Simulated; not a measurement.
Te:
```xyz
3
Lattice="4.3173 0.0000 0.0000 -2.1587 3.7389 0.0000 0.0000 0.0000 5.9568" Properties=species:S:1:pos:R:3 pbc="T T T"
Te     1.2253     0.0000     1.9856
Te    -0.6126     1.0611     3.9712
Te     1.5460     2.6778     0.0000
```

Relaxed with PBEsol.

**Question.** Which orbitals make up the states near the Fermi level in PBEsol (plane waves, PAW)?

**Answer.** Within 0.5 eV of the Fermi level: Te 5p 91 %, Te 5s 6 %. Projections are on Löwdin-orthogonalised atomic valence shells; empty p or d shells of many metals are not among them.

**Question.** Tabulate the density of states.

**Answer.** States/eV per cell of 3 atoms, in 0.25 eV bins, energy from the Fermi level.

```
E (eV)  total  Te 5p  Te 5s
------  -----  -----  -----
-7.85    0.00   0.00   0.00
-7.60    0.00   0.00   0.00
-7.35    0.00   0.00   0.00
-7.10    0.00   0.00   0.00
-6.85    0.00   0.00   0.00
-6.60    0.00   0.00   0.00
-6.35    0.00   0.00   0.00
-6.10    0.30   0.29   0.00
-5.85    0.83   0.81   0.01
-5.60    1.31   1.28   0.03
-5.35    1.68   1.64   0.03
-5.10    2.23   2.17   0.04
-4.85    3.07   2.98   0.07
-4.60    2.53   2.43   0.08
-4.35    1.98   1.89   0.08
-4.10    2.24   2.12   0.10
-3.85    2.99   2.83   0.14
-3.60    2.27   2.14   0.12
-3.35    2.02   1.88   0.11
-3.10    2.05   1.91   0.11
-2.85    2.07   1.93   0.11
-2.60    2.00   1.87   0.11
-2.35    1.92   1.78   0.11
-2.10    2.07   1.92   0.12
-1.85    2.33   2.16   0.13
-1.60    2.32   2.15   0.13
-1.35    2.38   2.20   0.13
-1.10    2.74   2.53   0.14
-0.85    2.63   2.44   0.13
-0.60    1.57   1.45   0.09
-0.35    0.46   0.43   0.03
-0.10    0.02   0.01   0.00
0.15     0.07   0.07   0.00
0.40     1.85   1.68   0.10
0.65     3.09   2.82   0.14
0.90     2.41   2.21   0.09
1.15     2.36   2.17   0.07
1.40     2.68   2.47   0.06
1.65     2.37   2.18   0.04
1.90     2.25   2.06   0.03
2.15     1.95   1.77   0.03
2.40     2.08   1.81   0.02
2.65     1.34   1.02   0.01
2.90     1.24   0.80   0.01
3.15     1.17   0.64   0.01
3.40     1.17   0.46   0.00
3.65     1.30   0.22   0.00
3.90     1.55   0.11   0.00
4.15     1.57   0.08   0.00
4.40     1.14   0.04   0.00
4.65     1.10   0.02   0.00
```

Space group P3_121 (trigonal Se type). Symmetry was held in the PBEsol relaxation. A crystal of weakly bound chains computed without a dispersion correction: the cell and the soft elastic constants depend strongly on that. The measured gap is 0.33 eV (compiled measured gap; kind and temperature not stated; temperature not stated; as given in Manish Kothakonda, Aaron D. Kaplan, Eric B. Isaacs et al., ACS Materials Au (2022), arXiv:2208.02841), which this level misses. Scalar-relativistic: spin–orbit coupling is off unless named, which matters more the heavier the elements.

Potentials: the later of the program's two PAW sets.
